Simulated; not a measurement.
**CO (quintet): one geometry, many settings**

Aim: run CO (quintet) at one geometry under a spread of methods and options, and see what each costs and gives.

Method: the settings change from run to run; program: unnamed code, Gaussian basis.

10 further runs of the same task are left out: 4 that didn't finish, 6 set aside as unsound or not needed. Runs told in other sessions of the task aren't counted.

## Step 1: The system

The geometry is a PBE0/def2-TZVP stationary point (not a proven minimum) of the parent state, kept for this charge and spin.

2 atoms, charge 0, spin multiplicity 5.

Atoms are counted from 1 here; the program's logs count them from 0.

Bond lengths: O1–C2 1.196 Å.

## Step 2: CCSD(T) on ROHF/def2-mTZVP

Contents of in.yaml:

```yaml
crystal:
  periodic: [false, false, false]
  atoms:
    - {symbol: O, position_ang: [0.000000, 0.000000, 0.000000]}
    - {symbol: C, position_ang: [0.000000, 0.000000, 1.195530]}
basis:
  gaussian: {orbitals: def2-mTZVP}
magnetization: {spin_polarized: false, initial_magnetization: 4}
correlation: {method: ccsd_t, electrons: all, diis_vectors: 12}
scf: {lower_state_search: off}
```

The run is started by

```sh
dft run in.yaml --threads 1 --pin off --events-out ev --progress --plain --max-ram 2393MiB
```

The log of the run:

```text
Functional definition: HF
  name "HF"
  cite "Fock, Z. Phys. 61, 126 (1930) doi:10.1007/BF01340294"
  parent pbe
  exchange = exact_x
  correlation = 0
these checks for a lower state are left out or cut short: stability, starts, cluster_reference, orbital_swaps, neighbouring_geometries, increment
387 factors; integrals over basis functions are off by at most 7.2e-4 eV
mean field evaluation 1: about -3057.3550 eV, gradient 1.5e1 eV
mean field evaluation 2: about -3057.3597 eV, gradient 1.5e1 eV
mean field evaluation 4: about -3059.6710 eV, gradient 3.2e0 eV
mean field evaluation 8: about -3059.7776 eV, gradient 1.1e-1 eV
mean field -3059.77770274 eV, -112.4447565838 hartree, gradient 3.3e-6 eV, S^2 6.000000; 0 other end points of the search recorded, 0 dependent functions left out
reference -3059.77770274 eV, -112.4447565838 hartree; 9, 5 occupied and 34, 38 virtual orbitals, 387 factors
second order -6.20254540 eV of doubles, -0.13421158 eV of singles
cycle   1  -6.72320445 eV  change   -3.8e-1 eV  update   5.0e-2
cycle   2  -6.88917951 eV  change   -1.7e-1 eV  update   1.9e-2
cycle   3  -6.92365766 eV  change   -3.4e-2 eV  update   1.0e-2
cycle   4  -6.91883949 eV  change    4.8e-3 eV  update   3.7e-3
cycle   5  -6.91975941 eV  change   -9.2e-4 eV  update   1.2e-3
cycle   6  -6.92040446 eV  change   -6.5e-4 eV  update   4.2e-4
cycle   7  -6.92029185 eV  change    1.1e-4 eV  update   1.9e-4
cycle   8  -6.92032174 eV  change   -3.0e-5 eV  update   6.6e-5
cycle   9  -6.92032277 eV  change   -1.0e-6 eV  update   1.9e-5
cycle  10  -6.92032172 eV  change    1.0e-6 eV  update   5.4e-6
perturbative correction -0.13670825 eV, -0.0050239355 hartree
Total energy: -3066.83473271 eV, -112.7040976517 hartree
Checks for a lower state left out: stability, starts, cluster_reference, orbital_swaps, neighbouring_geometries, increment
```

Run time: 1.1 s. Hardware: 1 thread of Arm Neoverse V1, shared host.

From the report: correlation -7.0570 eV; T1 0.019; largest double amplitude 0.02.

## Step 3: HF (ROHF)/6-31G

Contents of in.yaml:

```yaml
crystal:
  periodic: [false, false, false]
  atoms:
    - {symbol: O, position_ang: [0.000000, 0.000000, 0.000000]}
    - {symbol: C, position_ang: [0.000000, 0.000000, 1.195530]}
basis:
  gaussian: {orbitals: 6-31G}
magnetization: {spin_polarized: false, initial_magnetization: 4}
hamiltonian: {xc: hf}
accuracy: high
output: {forces: true, orbitals: {seedname: orbitals}}
```

The command is unchanged.

The log of the run:

```text
Functional definition: HF
  name "HF"
  cite "Fock, Z. Phys. 61, 126 (1930) doi:10.1007/BF01340294"
  parent pbe
  exchange = exact_x
  correlation = 0
355 factors; integrals over basis functions are off by at most 2.4e-9 eV
mean field evaluation 1: about -3055.4257 eV, gradient 1.5e1 eV
mean field evaluation 2: about -3055.4378 eV, gradient 1.5e1 eV
mean field evaluation 4: about -3057.4681 eV, gradient 2.4e0 eV
mean field evaluation 8: about -3057.5321 eV, gradient 1.7e-4 eV
mean field evaluation 16: about -3011.6445 eV, gradient 1.1e2 eV
mean field -3057.53205755 eV, -112.3622306453 hartree, gradient 1.9e-8 eV, S^2 6.000000; 0 other end points of the search recorded, 0 dependent functions left out
the calculation of the forces begins
reference -3057.53205755 eV, -112.3622306453 hartree; 9, 5 occupied and 9, 13 virtual orbitals, 355 factors
Total energy: -3057.53205755 eV, -112.3622306453 hartree
Atom 0 at     0.000000     0.000000     0.000000 Å, force     0.000000     0.000000   -18.538655 eV/Å
Atom 1 at     0.000000     0.000000     1.195530 Å, force    -0.000000    -0.000000    18.538655 eV/Å
Dipole moment:     0.000000    -0.000000     0.209569 e Å
```

It took 0.18 s on 1 thread of Arm Neoverse V1, shared host.

## Step 4: MP2 on UHF/6-31G

Contents of in.yaml:

```yaml
crystal:
  periodic: [false, false, false]
  atoms:
    - {symbol: O, position_ang: [0.000000, 0.000000, 0.000000]}
    - {symbol: C, position_ang: [0.000000, 0.000000, 1.195530]}
basis:
  gaussian: {orbitals: 6-31G}
magnetization: {spin_polarized: true, initial_magnetization: 4}
correlation: {method: mp2, electrons: all}
accuracy: high
scf: {lower_state_search: full}
output: {forces: true}
```

The command is unchanged.

The log of the run, shortened:

```text
Functional definition: HF
  name "HF"
  cite "Fock, Z. Phys. 61, 126 (1930) doi:10.1007/BF01340294"
  parent pbe
[...]
355 factors; integrals over basis functions are off by at most 2.4e-9 eV
[...]
mean field -3057.64123984 eV, -112.3662430206 hartree, gradient 1.6e-8 eV, S^2 6.008331; 7 other end points of the search recorded, 0 dependent functions left out
reference -3057.64123984 eV, -112.3662430206 hartree; 9, 5 occupied and 9, 13 virtual orbitals, 355 factors
second order -2.71826307 eV of doubles, -0.00000000 eV of singles
[...]
Total energy: -3060.35950292 eV, -112.4661373460 hartree
Atom 0 at     0.000000     0.000000     0.000000 Å, force     0.000000     0.000000   -19.922581 eV/Å
Atom 1 at     0.000000     0.000000     1.195530 Å, force    -0.000000    -0.000000    19.922581 eV/Å
Dipole moment:     0.000000    -0.000000     0.159052 e Å
```

Run time: 0.3 s. Hardware: 1 thread of Arm Neoverse V1, shared host.

From the report: ⟨S²⟩ of the determinant 6.008 (pure quintet: 6.00).

## Step 5: CASCI(10,8)/6-31G

Contents of in.yaml:

```yaml
crystal:
  periodic: [false, false, false]
  atoms:
    - {symbol: O, position_ang: [0.000000, 0.000000, 0.000000]}
    - {symbol: C, position_ang: [0.000000, 0.000000, 1.195530]}
basis:
  gaussian: {orbitals: 6-31G}
magnetization: {spin_polarized: false, initial_magnetization: 4}
correlation: {active_space: {window: {electrons: 10, orbitals: 8}, fixed_orbitals: true}}
accuracy: high
output: {forces: true}
```

Same command.

The log of the run, shortened:

```text
Functional definition: HF
  name "HF"
  cite "Fock, Z. Phys. 61, 126 (1930) doi:10.1007/BF01340294"
  parent pbe
[...]
355 factors; integrals over basis functions are off by at most 2.4e-9 eV
[...]
mean field -3057.53205755 eV, -112.3622306453 hartree, gradient 1.9e-8 eV, S^2 6.000000; 2 other end points of the search recorded, 0 dependent functions left out
reference -3057.53205755 eV, -112.3622306453 hartree; 9, 5 occupied and 9, 13 virtual orbitals, 355 factors
state -3057.67985954 eV, -112.3676622683 hartree
[...]
Total energy: -3057.67985954 eV, -112.3676622683 hartree
Atom 0 at     0.000000     0.000000     0.000000 Å, force     0.000000     0.000000   -19.172019 eV/Å
Atom 1 at     0.000000     0.000000     1.195530 Å, force    -0.000000    -0.000000    19.172019 eV/Å
Dipole moment:     0.000000    -0.000000     0.192039 e Å
```

It took 0.21 s on 1 thread of Arm Neoverse V1, shared host.

From the report: 112 determinants; active occupations 2.00, 2.00, 2.00, 1.00, 1.00, 1.00, 1.00, 0.00.

## Step 6: MRCISD+Q(8,6)/6-31G*

Contents of in.yaml:

```yaml
crystal:
  periodic: [false, false, false]
  atoms:
    - {symbol: O, position_ang: [0.000000, 0.000000, 0.000000]}
    - {symbol: C, position_ang: [0.000000, 0.000000, 1.195530]}
basis:
  gaussian: {orbitals: "6-31G*"}
magnetization: {spin_polarized: false, initial_magnetization: 4}
correlation: {method: fic_mrcisd_q, electrons: outside_noble_gas, active_space: {window: {electrons: 8, orbitals: 6}, states: [{multiplicity: 5, weights: [1, 0.5, 1, 0.5]}]}}
```

Launched as before.

The log of the run, shortened:

```text
Functional definition: HF
  name "HF"
  cite "Fock, Z. Phys. 61, 126 (1930) doi:10.1007/BF01340294"
  parent pbe
[...]
463 factors; integrals over basis functions are off by at most 1.3e-7 eV
[...]
mean field -3058.65809510 eV, -112.4036117619 hartree, gradient 5.6e-6 eV, S^2 6.000000; 2 other end points of the search recorded, 0 dependent functions left out
reference -3058.65809510 eV, -112.4036117619 hartree; 9, 5 occupied and 21, 25 virtual orbitals, 463 factors
state -3058.47652904 eV, -112.3969393325 hartree
state -3058.44601922 eV, -112.3958181172 hartree
state -3054.84431584 eV, -112.2634579594 hartree
state -3051.60173480 eV, -112.1442953041 hartree
contracted CI cycle   1: correlation 0.00000000 eV, 0.0000000000 hartree, residual 2.42e1 eV
contracted CI cycle   2: correlation -5.24050429 eV, -0.1925849806 hartree, residual 3.49e0 eV
[...]
contracted CI cycle   1: correlation 0.00000000 eV, 0.0000000000 hartree, residual 2.59e1 eV
contracted CI cycle   2: correlation -6.61738720 eV, -0.2431844941 hartree, residual 5.12e0 eV
contracted CI cycle   3: correlation -6.90951963 eV, -0.2539201629 hartree, residual 1.09e0 eV
contracted CI cycle   4: correlation -6.92455842 eV, -0.2544728283 hartree, residual 2.72e-1 eV
contracted CI cycle   5: correlation -6.92548913 eV, -0.2545070313 hartree, residual 6.46e-2 eV
contracted CI cycle   6: correlation -6.92553841 eV, -0.2545088424 hartree, residual 1.58e-2 eV
contracted CI cycle   7: correlation -6.92554153 eV, -0.2545089569 hartree, residual 4.31e-3 eV
contracted CI cycle   8: correlation -6.92554175 eV, -0.2545089650 hartree, residual 9.71e-4 eV
contracted CI cycle   9: correlation -6.92554176 eV, -0.2545089655 hartree, residual 2.74e-4 eV
state -3051.60173480 eV, -112.1442953041 hartree; corrected -3059.18401979 eV, -112.4229391380 hartree
Total energy: -3062.20391319 eV, -112.5339181732 hartree
```

It took 1.3 s on 1 thread of Arm Neoverse V1, shared host.

From the report: 4 determinants; active occupations (of the averaged states) 1.67, 1.67, 1.50, 1.17, 1.00, 1.00.

## Step 7: CCSD on ROHF/aug-cc-pVDZ

Contents of in.yaml:

```yaml
crystal:
  periodic: [false, false, false]
  atoms:
    - {symbol: O, position_ang: [0.000000, 0.000000, 0.000000]}
    - {symbol: C, position_ang: [0.000000, 0.000000, 1.195530]}
basis:
  gaussian: {orbitals: aug-cc-pVDZ}
magnetization: {spin_polarized: false, initial_magnetization: 4}
correlation: {method: ccsd, electrons: outside_noble_gas}
```

The command is unchanged.

The log of the run, shortened:

```text
Functional definition: HF
  name "HF"
  cite "Fock, Z. Phys. 61, 126 (1930) doi:10.1007/BF01340294"
  parent pbe
[...]
459 factors; integrals over basis functions are off by at most 8.4e-4 eV
[...]
mean field -3059.11375886 eV, -112.4203570962 hartree, gradient 1.8e-6 eV, S^2 6.000000; 2 other end points of the search recorded, 0 dependent functions left out
2 core orbitals not correlated: weight in the atoms' cores, before any rotation towards them, 1.000 or more for the frozen orbitals, at most 0.000 for the correlated occupied ones
reference -3059.11375886 eV, -112.4203570962 hartree; 7, 3 occupied and 37, 41 virtual orbitals, 459 factors
second order -5.16933314 eV of doubles, -0.13330236 eV of singles
cycle   1  -5.69516368 eV  change   -3.9e-1 eV  update   5.3e-2
[...]
cycle  10  -5.89471300 eV  change    7.1e-7 eV  update   8.6e-6
Total energy: -3065.00847186 eV, -112.6369838034 hartree
```

Wall time 0.9 s (1 thread of Arm Neoverse V1, shared host).

From the report: correlation -5.8947 eV; T1 0.023; largest double amplitude 0.02.

## Step 8: CCSD/6-31G

Contents of in.yaml:

```yaml
crystal:
  periodic: [false, false, false]
  atoms:
    - {symbol: O, position_ang: [0.000000, 0.000000, 0.000000]}
    - {symbol: C, position_ang: [0.000000, 0.000000, 1.195530]}
basis:
  gaussian: {orbitals: 6-31G}
magnetization: {spin_polarized: true, initial_magnetization: 4}
hamiltonian: {xc: {name: B3LYP}, pseudopotentials: {relativity: none}}
correlation: {method: ccsd, electrons: valence}
output: {forces: true}
```

The command is unchanged.

The log of the run, shortened:

```text
Functional definition: B3LYP
  name "B3LYP"
  cite "Stephens, Devlin, Chabalowski & Frisch, J. Phys. Chem. 98, 11623 (1994) doi:10.1021/j100096a001"
  cite "Becke, Phys. Rev. A 38, 3098 (1988) doi:10.1103/PhysRevA.38.3098"
  cite "Lee, Yang & Parr, Phys. Rev. B 37, 785 (1988) doi:10.1103/PhysRevB.37.785"
  cite "Vosko, Wilk & Nusair, Can. J. Phys. 58, 1200 (1980) doi:10.1139/p80-159"
[...]
205 factors; integrals over basis functions are off by at most 1.1e-4 eV
[...]
mean field -3070.53481306 eV, -112.8400730966 hartree, gradient 2.1e-6 eV, S^2 6.003179; 0 other end points of the search recorded, 0 dependent functions left out
2 core orbitals not correlated: weight in the atoms' cores, before any rotation towards them, 1.000 or more for the frozen orbitals, at most 0.000 for the correlated occupied ones
reference -3057.37867469 eV, -112.3565939291 hartree; 7, 3 occupied and 9, 13 virtual orbitals, 205 factors
second order -2.82659398 eV of doubles, -0.15864715 eV of singles
cycle   1  -3.14896697 eV  change   -1.7e-1 eV  update   3.5e-2
[...]
cycle  10  -3.26650565 eV  change    3.2e-7 eV  update   1.2e-6
[...]
Total energy: -3060.64518034 eV, -112.4766357977 hartree
Atom 0 at     0.000000     0.000000     0.000000 Å, force     0.000000    -0.000000   -20.055734 eV/Å
Atom 1 at     0.000000     0.000000     1.195530 Å, force    -0.000000     0.000000    20.055734 eV/Å
Dipole moment:    -0.000000    -0.000000     0.151450 e Å
```

It took 0.81 s on 1 thread of Arm Neoverse V1, shared host.

From the report: ⟨S²⟩ of the determinant 6.003 (pure quintet: 6.00); correlation -3.2665 eV; T1 0.018; largest double amplitude 0.04. The orbitals are Kohn-Sham ones, so correlation energy and T1 don't compare with those on Hartree-Fock orbitals.

## Step 9: MRCISD+Q(relaxed)(8,7)/6-31G*

Contents of in.yaml:

```yaml
crystal:
  periodic: [false, false, false]
  atoms:
    - {symbol: O, position_ang: [0.000000, 0.000000, 0.000000]}
    - {symbol: C, position_ang: [0.000000, 0.000000, 1.195530]}
basis:
  gaussian: {orbitals: "6-31G*"}
magnetization: {spin_polarized: false, initial_magnetization: 4}
correlation: {method: fic_mrcisd_q_relaxed, electrons: valence, active_space: {window: {electrons: 8, orbitals: 7}}}
```

Same command.

The log of the run, shortened:

```text
Functional definition: HF
  name "HF"
  cite "Fock, Z. Phys. 61, 126 (1930) doi:10.1007/BF01340294"
  parent pbe
[...]
272 factors; integrals over basis functions are off by at most 8.1e-4 eV
[...]
mean field -3058.65802260 eV, -112.4036090978 hartree, gradient 5.6e-6 eV, S^2 6.000000; 2 other end points of the search recorded, 0 dependent functions left out
reference -3058.65802260 eV, -112.4036090978 hartree; 9, 5 occupied and 21, 25 virtual orbitals, 272 factors
state -3059.30555934 eV, -112.4274056338 hartree
contracted CI cycle   1: correlation 0.00000000 eV, 0.0000000000 hartree, residual 2.26e1 eV
contracted CI cycle   2: correlation -4.47527822 eV, -0.1644634411 hartree, residual 4.04e0 eV
contracted CI cycle   3: correlation -4.63443936 eV, -0.1703125051 hartree, residual 1.20e0 eV
contracted CI cycle   4: correlation -4.64926520 eV, -0.1708573446 hartree, residual 4.15e-1 eV
contracted CI cycle   5: correlation -4.65167607 eV, -0.1709459425 hartree, residual 1.80e-1 eV
contracted CI cycle   6: correlation -4.65213329 eV, -0.1709627451 hartree, residual 8.51e-2 eV
contracted CI cycle   7: correlation -4.65224600 eV, -0.1709668871 hartree, residual 3.64e-2 eV
contracted CI cycle   8: correlation -4.65226437 eV, -0.1709675623 hartree, residual 1.32e-2 eV
contracted CI cycle   9: correlation -4.65226649 eV, -0.1709676402 hartree, residual 4.68e-3 eV
contracted CI cycle  10: correlation -4.65226674 eV, -0.1709676492 hartree, residual 1.46e-3 eV
state -3059.30555934 eV, -112.4274056338 hartree; corrected -3064.18651948 eV, -112.6067776105 hartree
Total energy: -3064.18651948 eV, -112.6067776105 hartree
```

Wall time 1.2 s (1 thread of Arm Neoverse V1, shared host).

From the report: 36 determinants; active occupations 2.00, 1.99, 1.00, 1.00, 1.00, 1.00, 0.01.

## Step 10: NEVPT4(SD)(4,6)/6-31G

Contents of in.yaml:

```yaml
crystal:
  periodic: [false, false, false]
  atoms:
    - {symbol: O, position_ang: [0.000000, 0.000000, 0.000000]}
    - {symbol: C, position_ang: [0.000000, 0.000000, 1.195530]}
basis:
  gaussian: {orbitals: 6-31G}
magnetization: {spin_polarized: false, initial_magnetization: 4}
correlation: {method: fic_nevpt4_sd, electrons: outside_noble_gas, active_space: {window: {electrons: 4, orbitals: 6}, states: [{multiplicity: 5, weights: [1, 0.5]}], root: 0}}
```

Launched as before.

The log of the run:

```text
Functional definition: HF
  name "HF"
  cite "Fock, Z. Phys. 61, 126 (1930) doi:10.1007/BF01340294"
  parent pbe
  exchange = exact_x
  correlation = 0
344 factors; integrals over basis functions are off by at most 3.2e-8 eV
mean field evaluation 1: about -3055.4257 eV, gradient 1.5e1 eV
mean field evaluation 2: about -3055.4378 eV, gradient 1.5e1 eV
mean field evaluation 4: about -3057.4681 eV, gradient 2.4e0 eV
mean field evaluation 8: about -3057.5321 eV, gradient 1.7e-4 eV
mean field evaluation 16: about -3057.5331 eV, gradient 3.3e-3 eV
mean field -3057.53205751 eV, -112.3622306439 hartree, gradient 2.8e-6 eV, S^2 6.000000; 2 other end points of the search recorded, 0 dependent functions left out
reference -3057.53205751 eV, -112.3622306439 hartree; 9, 5 occupied and 9, 13 virtual orbitals, 344 factors
state -3057.48262872 eV, -112.3604141691 hartree
state -3047.52188858 eV, -111.9943637207 hartree
state -3057.48262872 eV, -112.3604141691 hartree; corrected -3060.65851031 eV, -112.4771256650 hartree
state -3047.52188858 eV, -111.9943637207 hartree; corrected -3051.44974434 eV, -112.1387097576 hartree
Total energy: -3060.65851031 eV, -112.4771256650 hartree
```

Run time: 0.81 s. Hardware: 1 thread of Arm Neoverse V1, shared host.

From the report: 6 determinants; active occupations (of the averaged states) 1.00, 1.00, 1.00, 0.67, 0.33, 0.00.

## Step 11: The runs in one table

Where basis and cores are those of an earlier FCI/6-31G run (-3060.7220 eV), and the records show the same count of frozen orbitals and kind of state, the miss against it is given; a blank cell means that this couldn't be shown.

| level | correlated | functions | energy (eV) | from FCI (meV) | time |
| --- | --- | --- | --- | --- | --- |
| CCSD(T) on ROHF/def2-mTZVP | all | 43 | -3066.8347 |  | 1.1 s |
| HF (ROHF)/6-31G |  | 18 | -3057.5321 | 3189.9 | 0.18 s |
| MP2 on UHF/6-31G | all | 18 | -3060.3595 |  | 0.3 s |
| CASCI(10,8)/6-31G |  | 18 | -3057.6799 | 3042.1 | 0.21 s |
| MRCISD+Q(8,6)/6-31G* (mean of several states) | outside noble gas | 30 | -3062.2039 |  | 1.3 s |
| CCSD on ROHF/aug-cc-pVDZ | outside noble gas | 46 | -3065.0085 |  | 0.9 s |
| CCSD/6-31G (on B3LYP orbitals) | valence | 18 | -3060.6452 |  | 0.81 s |
| MRCISD+Q(relaxed)(8,7)/6-31G* | valence | 30 | -3064.1865 |  | 1.2 s |
| NEVPT4(SD)(4,6)/6-31G (lowest root of an average) | outside noble gas | 18 | -3060.6585 |  | 0.81 s |

## Step 12: Summary of results

```
quantity                                                 value
    runs                                                     9
quickest                               HF (ROHF)/6-31G, 0.18 s
 slowest  MRCISD+Q(8,6)/6-31G* (mean of several states), 1.3 s
```

What this shows: Total energies in different bases, with other cores or another treatment of relativity can't be set against each other. MRCISD+Q(8,6)/6-31G* (mean of several states) took 7 times as long as HF (ROHF)/6-31G; the jobs differ in more than the method. Hartree-Fock, CASSCF and CASCI lack dynamic correlation by design.
